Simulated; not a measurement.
System: rock-salt CaTe. Method: PBE0-D3(BJ) (PAW).

Settings: plane-wave cutoff 460 eV, 8×8×8 k mesh, Fermi–Dirac smearing 0.01 eV, scalar-relativistic PAW data made under PBE.

Computed points:

```json
[
 {"V (Å³/atom)": "29.169", "E − E_lowest (meV/atom)": "12.37", "P (GPa)": "2.611"},
 {"V (Å³/atom)": "29.936", "E − E_lowest (meV/atom)": "3.15", "P (GPa)": "1.263"},
 {"V (Å³/atom)": "30.704", "E − E_lowest (meV/atom)": "0.00", "P (GPa)": "0.074"},
 {"V (Å³/atom)": "31.298", "E − E_lowest (meV/atom)": "1.27", "P (GPa)": "-0.748"},
 {"V (Å³/atom)": "32.239", "E − E_lowest (meV/atom)": "9.11", "P (GPa)": "-1.898"}
]
```

**Question.** Estimate the bulk modulus from the pressures at 29.936 and 31.298 Å³/atom, and compare it with a fit to all energies.

**Answer.** B = −V dP/dV. Between V = 29.936 and 31.298 Å³/atom, dP/dV = (-0.748 − (1.263))/(31.298 − 29.936) = -1.48 GPa per Å³/atom; at the midpoint 30.617 Å³/atom this gives B ≈ 45.2 GPa. The third-order Birch–Murnaghan fit gives V0 = 30.756 Å³/atom, B0 = 44.3 GPa, B′ = 4.1, which lies 2 % below that estimate.

Measured, for comparison: bulk modulus 41.8 GPa (temperature not stated, no zero-point or thermal correction; as tabulated in Roshan et al. (2021), arXiv:2110.13857); equilibrium volume per atom 31.98 Å³/atom (room temperature, no zero-point or thermal correction; as tabulated in Lucero et al. (2012), arXiv:1111.4515). Computed (rounded) less measured: bulk modulus +6 %, equilibrium volume per atom -3.8 %. A static lattice is as a rule a little smaller and stiffer than an uncorrected measurement, which narrows the difference in the bulk modulus and would widen misses of the other sign.

Spin–orbit coupling is not included.

Computed values are for the static lattice.
